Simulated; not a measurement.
## Data sheet: PdS (DFT)

PdS:
```cif
data_Pd8S8
_chemical_formula_sum 'Pd8 S8'
_space_group_name_H-M_alt 'P42/m'
_space_group_IT_number 84
_space_group_name_Hall '-P 4c'
_cell_length_a 6.51196
_cell_length_b 6.51196
_cell_length_c 6.66796
_cell_angle_alpha 90.000
_cell_angle_beta 90.000
_cell_angle_gamma 90.000
loop_
_atom_site_label
_atom_site_type_symbol
_atom_site_symmetry_multiplicity
_atom_site_Wyckoff_symbol
_atom_site_fract_x
_atom_site_fract_y
_atom_site_fract_z
_atom_site_occupancy
Pd1 Pd 4 j 0.46949 0.25722 0.00000 1
Pd2 Pd 2 e 0.00000 0.00000 0.25000 1
Pd3 Pd 2 c 0.00000 0.50000 0.00000 1
S1 S 8 k 0.19336 0.30747 0.22767 1
```

Space group P4_2/m (No. 84); conventional cell a = 6.512 Å, b = 6.512 Å, c = 6.668 Å, α = 90.00°, β = 90.00°, γ = 90.00°.

Method: DFT-PBE with PAW potentials. Structure relaxed to zero pressure with the same functional. Other levels are named where they apply.

Cell and energy:

- Volume per atom = 17.67 Å³
- Density = 6.51 g/cm³
- Formation energy from the elements (no fitted shifts) = -0.38 eV/atom

Electronic structure:

- Electronic character: no gap, with almost no states at the Fermi level (zero-gap or semimetallic)
- Density of states at the Fermi level: 0.01 states/eV per atom (mean over ±0.08 eV)

Measured values beside these (the calculation is for a static lattice, so differences also hold thermal and zero-point effects unless the basis says static lattice):

| quantity | measured | PBE | basis and source |
|---|---|---|---|
| gap (eV) | 1.56 | 0.00 (no spin–orbit coupling) | optical gap; temperature not stated; as given in Muhammad Ali Ehsan, Huang Nay Ming, Vickie McKee et al., New Journal of Chemistry (2014), doi:10.1039/c4nj00564c |
| ΔH_f (eV/atom) | -0.37 | -0.38 | room temperature; 298 K; as given in Amanda Wang, Ryan Kingsbury, Matthew McDermott et al., Scientific Reports (2021), doi:10.1038/s41598-021-94550-5 |

The first step of the workflow began from a Materials Project structure, measured or hypothetical; the Crystallography Open Database files this formula in space group No. 84, but the cells were not matched. Its standing as an ambient phase is unchecked. Symmetry was held in the PBE relaxation; its stability against distortions is not shown here. The run is not spin-polarised. The references are the lowest solids computed at this level, not always the standard phases. Spin–orbit coupling is left out wherever it is not named.

Potentials: the later of the program's two PAW sets.
